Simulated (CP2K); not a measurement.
# C2H6O (dimethyl ether) at PBE/cc-pVDZ, part 2 of 2

CP2K 2026.2. The steps go on from the part before.

## Step 3: The triplet, same level

Contents of molecule.xyz:

```xyz
9

C     -0.413190     0.872670    -0.645330
O      0.563380    -0.127830    -0.595980
C      0.479050    -0.887610     0.575660
H     -1.427650     0.449000    -0.618190
H     -0.283130     1.417120    -1.580990
H     -0.312930     1.577090     0.193180
H     -0.493490    -1.394000     0.659910
H      1.266920    -1.640470     0.540090
H      0.621040    -0.265980     1.471640
```

Contents of calc.inp:

```
&GLOBAL
   PROJECT_NAME calc
   RUN_TYPE ENERGY
   PRINT_LEVEL MEDIUM
&END

&FORCE_EVAL
   METHOD QUICKSTEP
   &DFT
      BASIS_SET_FILE_NAME ./cc_pvdz.basis
      POTENTIAL_FILE_NAME POTENTIAL
      MULTIPLICITY 3
      UNRESTRICTED_KOHN_SHAM T
      &QS
         METHOD GAPW
         EPS_DEFAULT 1.0E-10
      &END
      &MGRID
         CUTOFF 280
         REL_CUTOFF 50
         NGRIDS 4
      &END
      &POISSON
         PERIODIC NONE
         POISSON_SOLVER MULTIPOLE
      &END
      &SCF
         SCF_GUESS ATOMIC
         EPS_SCF 1.0E-06
         MAX_SCF 30
         &OT
            MINIMIZER CG
            PRECONDITIONER FULL_ALL
         &END
         &OUTER_SCF
            EPS_SCF 1.0E-06
            MAX_SCF 10
         &END
      &END
      &XC
         &XC_FUNCTIONAL
            &GGA_X_PBE
            &END
            &GGA_C_PBE
            &END
         &END
      &END
      &PRINT
         &MOMENTS
            PERIODIC F
            REFERENCE COM
            MAX_MOMENT 1
         &END
         &MO_CUBES
            NLUMO 5
            NHOMO -1
            WRITE_CUBE F
         &END
         &LOWDIN ON
         &END
         &HIRSHFELD OFF
         &END
         &MO_MOLDEN ON
            NDIGITS 8
            NLUMO 5
         &END
      &END
   &END
   &SUBSYS
      &CELL
         ABC 9.7 10.2 10.1
         PERIODIC NONE
      &END
      &TOPOLOGY
         COORD_FILE_NAME molecule.xyz
         COORD_FILE_FORMAT XYZ
         &CENTER_COORDINATES
         &END
      &END
      &KIND C
         BASIS_SET cc-pVDZ
         POTENTIAL ALL
         LEBEDEV_GRID 194
         RADIAL_GRID 100
      &END
      &KIND O
         BASIS_SET cc-pVDZ
         POTENTIAL ALL
         LEBEDEV_GRID 194
         RADIAL_GRID 100
      &END
      &KIND H
         BASIS_SET cc-pVDZ
         POTENTIAL ALL
         LEBEDEV_GRID 194
         RADIAL_GRID 100
      &END
   &END
&END
```

On the command line:

```console
OMP_NUM_THREADS=1 cp2k.psmp -i calc.inp > calc.out 2>&1
```

Output:

```text
CP2K| version string:                                       CP2K version 2026.2
 CP2K| Input file name                                                  calc.inp

 GLOBAL| Basis set file name                                     ./cc_pvdz.basis
 GLOBAL| Potential file name                                           POTENTIAL
 GLOBAL| Coordinate file name                                       molecule.xyz
 GLOBAL| Method name                                                        CP2K
 GLOBAL| Project name                                                       calc
 GLOBAL| Run type                                                         ENERGY
 GLOBAL| FFT library                                                       FFTW3
 GLOBAL| Diagonalization library                                       ScaLAPACK
 GLOBAL| Global print level                                               MEDIUM
 GLOBAL| Total number of message passing processes                             1
 GLOBAL| Number of threads for this process                                    1
 GLOBAL| CPU model name                                                  UNKNOWN

 CELL| Volume [angstrom^3]:                                           999.294000
 CELL| Vector a [angstrom]:       9.700     0.000     0.000   |a| =     9.700000
 CELL| Vector b [angstrom]:       0.000    10.200     0.000   |b| =    10.200000
 CELL| Vector c [angstrom]:       0.000     0.000    10.100   |c| =    10.100000
 CELL| Angle (b,c), alpha [degree]:                                    90.000000
 CELL| Angle (a,c), beta  [degree]:                                    90.000000
 CELL| Angle (a,b), gamma [degree]:                                    90.000000
 CELL| Numerically orthorhombic:                                             YES
 CELL| Periodicity                                                          NONE

 GENERATE|  Preliminary Number of Bonds generated:                             0
 GENERATE|  Achieved consistency in connectivity generation.

 PW_GRID| Information for grid number                                          1
 PW_GRID| Cutoff [a.u.]                                                     30.6
 PW_GRID| spherical cutoff:                                                   NO
 PW_GRID|   Bounds   1              0      49                Points:          50
 PW_GRID|   Bounds   2              0      49                Points:          50
 PW_GRID|   Bounds   3              0      49                Points:          50
 PW_GRID| Volume element (a.u.^3)  0.5395E-01     Volume (a.u.^3)      6743.5703
 PW_GRID| Grid span                                                    HALFSPACE

 DFT| Spin unrestricted (spin-polarized) Kohn-Sham calculation               UKS
 DFT| Multiplicity                                                             3
 DFT| Number of spin states                                                    2
 DFT| Charge                                                                   0
 DFT| Self-interaction correction (SIC)                                       NO
 DFT| Cutoffs: density                                              1.000000E-10
 DFT|          gradient                                             1.000000E-10
 DFT|          tau                                                  1.000000E-10
 DFT|          cutoff_smoothing_range                               0.000000E+00
 DFT| XC density smoothing                                                  NONE
 DFT| XC derivatives                                                          PW

 FUNCTIONAL| GGA_X_PBE:
 FUNCTIONAL| {scale=1.000, spin-polarized}
 FUNCTIONAL| GGA_C_PBE:
 FUNCTIONAL| {scale=1.000, spin-polarized}

 QS| Method:                                                                GAPW
 QS| Density plane wave grid type                        NON-SPHERICAL FULLSPACE
 QS| Number of grid levels:                                                    4
 QS| Density cutoff [a.u.]:                                                140.0
 QS| Multi grid cutoff [a.u.]: 1) grid level                               140.0
 QS|                           2) grid level                                46.7
 QS|                           3) grid level                                15.6
 QS|                           4) grid level                                 5.2
 QS| Grid level progression factor:                                          3.0
 QS| Relative density cutoff [a.u.]:                                        25.0
 QS| Interaction thresholds: eps_pgf_orb:                                1.0E-05
 QS|                         eps_filter_matrix:                          0.0E+00
 QS|                         eps_core_charge:                            1.0E-12
 QS|                         eps_rho_gspace:                             1.0E-10
 QS|                         eps_rho_rspace:                             1.0E-10
 QS|                         eps_gvg_rspace:                             1.0E-05
 QS|                         eps_ppl:                                    1.0E-02
 QS|                         eps_ppnl:                                   1.0E-07
 QS| GAPW|      One center basis from orbital basis primitives
 QS| GAPW|                   eps_fit:                                    1.0E-04
 QS| GAPW|                   eps_iso:                                    1.0E-12
 QS| GAPW|                   eps_svd:                                    1.0E-08
 QS| GAPW|                   eps_cpc:                                    1.0E-10
 QS| GAPW|   atom-r-grid: quadrature:                                     GC_LOG
 QS| GAPW|      atom-s-grid:  max l :                                          4
[... 204 lines left out ...]
  Step     Update method      Time    Convergence         Total energy    Change
[... 5 lines left out ...]
  Decoupling Energy:                                               0.0003550576
[... 5 lines left out ...]
  Decoupling Energy:                                               0.0003960717
[... 5 lines left out ...]
  Decoupling Energy:                                               0.0003936017
[... 5 lines left out ...]
  Decoupling Energy:                                               0.0003793422
[... 5 lines left out ...]
  Decoupling Energy:                                               0.0003722222
[... 5 lines left out ...]
  Decoupling Energy:                                               0.0002770564
[... 5 lines left out ...]
  Decoupling Energy:                                               0.0002358713
[... 5 lines left out ...]
  Decoupling Energy:                                               0.0001330455
[... 5 lines left out ...]
  Decoupling Energy:                                               0.0001470413
[... 5 lines left out ...]
  Decoupling Energy:                                               0.0000623101
[... 5 lines left out ...]
  Decoupling Energy:                                               0.0000497700
[... 5 lines left out ...]
  Decoupling Energy:                                               0.0000216949
[... 5 lines left out ...]
  Decoupling Energy:                                               0.0000139627
[... 5 lines left out ...]
  Decoupling Energy:                                               0.0000211963
[... 5 lines left out ...]
  Decoupling Energy:                                               0.0000250904
[... 5 lines left out ...]
  Decoupling Energy:                                               0.0000287235
[... 5 lines left out ...]
  Decoupling Energy:                                               0.0000271447
[... 5 lines left out ...]
  Decoupling Energy:                                               0.0000263991
[... 5 lines left out ...]
  Decoupling Energy:                                               0.0000222524
[... 17 lines left out ...]
  Core Hamiltonian energy:                                    -18.06521469793623
[... 6 lines left out ...]
  Total energy:                                              -154.56406907813380
[... 14 lines left out ...]
  Decoupling Energy:                                               0.0000180299
[... 5 lines left out ...]
  Decoupling Energy:                                               0.0000077077
[... 5 lines left out ...]
  Decoupling Energy:                                               0.0000076224
[... 5 lines left out ...]
  Decoupling Energy:                                               0.0000072145
[... 5 lines left out ...]
  Decoupling Energy:                                               0.0000070587
[... 5 lines left out ...]
  Decoupling Energy:                                               0.0000070932
[... 5 lines left out ...]
  Decoupling Energy:                                               0.0000070888
[... 6 lines left out ...]
  *** SCF run converged in    11 steps ***
[... 12 lines left out ...]
  Exchange-correlation energy:                                 -9.37120949536569
[... 4 lines left out ...]
  Total energy:                                              -154.56453407264110

  outer SCF iter =    2 RMS gradient =   0.51E-06 energy =       -154.5645340726
  outer SCF loop converged in   2 iterations or   80 steps

  Using OT eigensolver for additional unoccupied orbitals spin            1
  Lowest Eigenvalues of the unoccupied subspace spin            1
 -----------------------------------------------------
 WARNING : did not converge in ot_eigensolver
 number of iterations          299  exceeded maximum
 current gradient / target gradient   9.9732452936967243E-005  /    1.0000000000000001E-005
       0.04708203      0.06297067      0.07130994      0.07465202
       0.10168029

  Using OT eigensolver for additional unoccupied orbitals spin            2
  Lowest Eigenvalues of the unoccupied subspace spin            2
 -----------------------------------------------------
 WARNING : did not converge in ot_eigensolver
 number of iterations          299  exceeded maximum
 current gradient / target gradient   1.3808799345901806E-005  /    1.0000000000000001E-005
      -0.26188085      0.03680258      0.06327990      0.07867954
       0.08542750

 MO_MOLDEN| Writing      5 unoccupied orbitals to molden file

  Integrated spin density:                                          2.0000042432
  Integrated absolute spin density:                                 2.0351998837
  Ideal and single determinant S**2 :                    2.000000       2.002418

 !-----------------------------------------------------------------------------!
                     Mulliken Population Analysis

 #  Atom  Element  Kind  Atomic population (alpha,beta) Net charge  Spin moment
       1     C        1         2.979239     2.900460     0.120301     0.078778
       2     O        2         4.282173     3.671431     0.046396     0.610741
       3     C        1         2.979161     2.900459     0.120379     0.078702
[... 5 lines of this table left out ...]
       9     H        3         0.674803     0.395992    -0.070795     0.278812
 # Total charge and spin       14.000000    12.000000    -0.000000     2.000000

 !-----------------------------------------------------------------------------!

 LOWDIN POPULATION ANALYSIS

 #  Atom  Element  Kind  Atomic population (alpha,beta) Net charge  Spin moment
       1     C        1         3.280050     3.035802    -0.315851     0.244248
       2     O        2         4.270211     3.603432     0.126356     0.666779
       3     C        1         3.280047     3.035807    -0.315854     0.244240
[... 5 lines of this table left out ...]
       9     H        3         0.560494     0.372534     0.066972     0.187960
 # Total charge and spin       14.000000    12.000000    -0.000000     2.000000

 ELECTRIC/MAGNETIC MOMENTS
  Reference Point [Bohr]              9.69321449      9.61213641      9.24849550
  Charges
    Electronic=    -26.00000000    Core=    26.00000000    Total=    -0.00000000
  Dipoles are based on the traditional operator.
  Dipole moment [Debye]
    X=  0.1561162E+00 Y= -0.3607407E-01 Z= -0.1671538E+00  Total=      0.2315470

  Eigenvalues of the occupied subspace spin            1
 ---------------------------------------------
     -18.92109113     -9.95593016     -9.95592808     -1.06879992
      -0.71147991     -0.61751317     -0.49969707     -0.49702395
      -0.47654222     -0.38385788     -0.35875559     -0.34432687
      -0.32009495      0.00713211
 Fermi Energy [eV] :    0.194074

  Eigenvalues of the occupied subspace spin            2
 ---------------------------------------------
     -18.90382075     -9.95290543     -9.95290260     -1.03692003
      -0.70049001     -0.59580431     -0.47551240     -0.46563414
      -0.45737803     -0.36587514     -0.35229710     -0.32873724
 Fermi Energy [eV] :   -8.945395

  Using OT eigensolver for additional unoccupied orbitals spin            1
  Lowest Eigenvalues of the unoccupied subspace spin            1
 -----------------------------------------------------
 WARNING : did not converge in ot_eigensolver
 number of iterations          299  exceeded maximum
 current gradient / target gradient   9.9732472983715643E-005  /    1.0000000000000001E-005
       0.04708203      0.06297067      0.07130994      0.07465202
       0.10168029

  Using OT eigensolver for additional unoccupied orbitals spin            2
  Lowest Eigenvalues of the unoccupied subspace spin            2
 -----------------------------------------------------
 WARNING : did not converge in ot_eigensolver
 number of iterations          299  exceeded maximum
 current gradient / target gradient   1.3808854406469460E-005  /    1.0000000000000001E-005
      -0.26188085      0.03680258      0.06327990      0.07867954
       0.08542750

 HOMO - LUMO gap [eV] :    1.087093
 HOMO - LUMO gap [eV] :    1.819255

 ENERGY| Total FORCE_EVAL ( QS ) energy [hartree]           -154.564534072641095

 MEMORY| Estimated peak process memory [MiB]                                 719

 -------------------------------------------------------------------------------
 ----                             MULTIGRID INFO                            ----
 -------------------------------------------------------------------------------
 count for grid        1:          24154          cutoff [a.u.]          140.00
 count for grid        2:           2551          cutoff [a.u.]           46.67
 count for grid        3:            887          cutoff [a.u.]           15.56
 count for grid        4:             28          cutoff [a.u.]            5.19
 total gridlevel count  :          27620

 -------------------------------------------------------------------------------
 -                                                                             -
 -                                T I M I N G                                  -
 -                                                                             -
 -------------------------------------------------------------------------------
 SUBROUTINE                       CALLS  ASD         SELF TIME        TOTAL TIME
                                MAXIMUM       AVERAGE  MAXIMUM  AVERAGE  MAXIMUM
 CP2K                                 1  1.0    0.014    0.014  123.147  123.147
 qs_energies                          1  2.0    0.000    0.000  122.831  122.831
 scf_env_do_scf                       1  3.0    0.000    0.000  117.533  117.533
 scf_env_do_scf_inner_loop           80  4.0    0.007    0.007  114.119  114.119
 qs_ks_update_qs_env                 82  5.0    0.001    0.001  100.230  100.230
 rebuild_ks_matrix                   80  6.0    0.000    0.000  100.222  100.222
 qs_ks_build_kohn_sham_matrix        80  7.0    0.013    0.013  100.222  100.222
 qs_vxc_create                       80  8.0    0.001    0.001   60.094   60.094
 fft_wrap_pw1pw2                   2067 10.1    0.046    0.046   45.902   45.902
 xc_rho_set_and_dset_create          80 10.0    0.745    0.745   44.523   44.523
 fft_wrap_pw1pw2_140               1335 11.7    0.250    0.250   44.321   44.321
 xc_functional_eval                3040 10.1    0.018    0.018   40.777   40.777
 libxc_lsd_eval                    3040 11.1   40.734   40.734   40.759   40.759
 xc_vxc_pw_create                    41  9.0    0.496    0.496   40.529   40.529
 fft3d_s                           2068 12.1   26.690   26.690   26.704   26.704
 -------------------------------------------------------------------------------

 -------------------------------------------------------------------------------
```

It took 2.1 min on 1 thread of Arm Neoverse V1, shared host; peak memory 0.7 GiB.

## Step 4: Outcome

What follows sums up all 2 parts.

At PBE/cc-pVDZ:

| quantity | value |
| --- | --- |
| singlet: total energy | -154.82576 Eh |
| singlet: dipole moment | 1.02 D |
| singlet: HOMO energy | -5.49 eV |
| singlet: LUMO energy | 1.16 eV |
| singlet: HOMO–LUMO gap | 6.65 eV |
| triplet: total energy | -154.56453 Eh |
| triplet: dipole moment | 0.23 D |
| triplet: HOMO energy (highest over α and β) | 0.19 eV |
| triplet: ⟨S²⟩ | 2.002 |
| vertical energy of the triplet above the singlet | 7.108 eV |

At this shape the triplet lies 7.11 eV (164 kcal/mol) above the singlet. At PBE/cc-pVDZ: The measured dipole moment is 1.30 D (NIST CCCBDB); the computed value is 0.28 D (22 %) too low.
